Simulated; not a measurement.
**CHO3−: from a rough start to a minimum**

Aim: relax CHO3− from a cheap starting geometry, check the end point by its vibrations and derive ideal-gas thermochemistry, and look at its orbitals and charge.

The runs use an electronic-structure code, Gaussian basis; RKS PBE0-D4/def2-TZVPD.

Plan: relaxation at PBE0-D4/def2-TZVPD; harmonic vibrations at the same level; a single point in def2-TZVPPD for the fields.

## (1) The system as given

SMILES `O=C([O-])O`, 5 atoms, charge -1, spin multiplicity 1.

Atoms are counted from 1 here; the program's logs count them from 0.

Bond lengths: O1–C2 1.229 Å, C2–O3 1.219 Å, C2–O4 1.457 Å, O4–H5 0.964 Å. Angles: O1–C2–O3 132.2°, O1–C2–O4 113.5°, O3–C2–O4 114.3°, C2–O4–H5 104.9°.

As a file:

```xyz
5

O     0.1740   -1.1342   -0.6446
C     0.2083   -0.3224    0.2777
O     0.6271   -0.3981    1.4198
O    -0.3621    0.9727   -0.0681
H    -0.6473    0.8820   -0.9847
```

The start is a GFN2-xTB geometry.

## (2) Relaxation at PBE0-D4/def2-TZVPD

Input file in.yaml:

```yaml
crystal:
  periodic: [false, false, false]
  atoms:
    - {symbol: O, position_ang: [0.174000, -1.134240, -0.644610]}
    - {symbol: C, position_ang: [0.208290, -0.322350, 0.277680]}
    - {symbol: O, position_ang: [0.627080, -0.398100, 1.419760]}
    - {symbol: O, position_ang: [-0.362110, 0.972730, -0.068100]}
    - {symbol: H, position_ang: [-0.647260, 0.881950, -0.984730]}
basis:
  gaussian: {orbitals: def2-TZVPD}
total_charge: -1
hamiltonian: {xc: pbe0, dispersion: d4}
relax: {f_tol: 0.005, max_steps: 150}
```

Launch:

```console
$ dft run in.yaml --threads 2 --pin off --events-out ev --progress --plain --max-ram 32768MiB --backend cpu
```

Further steps of the session: Force constants and modes; Orbitals, density and potential.

Before running them: what should the planned runs give, taken together? Wanted: point group; shift from the start; total energy; dispersion term; lowest, highest wavenumber; zero-point energy; HOMO, LUMO.

As calculated:

```
                  quantity            value
               point group               Cs
                     steps                7
shift from the start (rms)          0.028 Å
              total energy    -7191.9489 eV
           dispersion term          -61 meV
lowest, highest wavenumber   554, 3841 cm⁻¹
         zero-point energy      69.6 kJ/mol
       entropy at 298.15 K  265.9 J/(mol K)
                HOMO, LUMO   -1.49, 4.04 eV
```

The relaxed geometry lies 0.028 Å (rms) from the start; the bond that changed most is C2–O4, from 1.457 to 1.429 Å. All wavenumbers are real, so the end point is a minimum. The stiffest mode, 3841 cm⁻¹, is an O–H stretch. Harmonic hybrid wavenumbers usually lie a few per cent above measured fundamentals. The largest Mulliken charge, -0.69 e, sits on O1. The HOMO lies mostly on O1, O3 about 46 % each and the LUMO on H5 53 %; O1, O4 about 18 % each.

**Sources of the measured values.**

From “Sub‐Second Time‐Resolved Surface‐Enhanced Raman Spectroscopy Reveals Dynamic CO Intermediates during Electrochemical CO2 Reduction on Copper”, 2021, pmc:8362134, for a solution of CHO3-: vibrational band 1012 cm⁻¹.

Wall times with 5 atoms in the input: PBE0-D4/def2-TZVPPD single point, 1.4 s; PBE0-D4/def2-TZVPD relaxation, 15 s; PBE0-D4/def2-TZVPD vibrational analysis, 46 s. They ran on 2 threads (processor not recorded). Each time covers all that its run computed. The program was a development build.
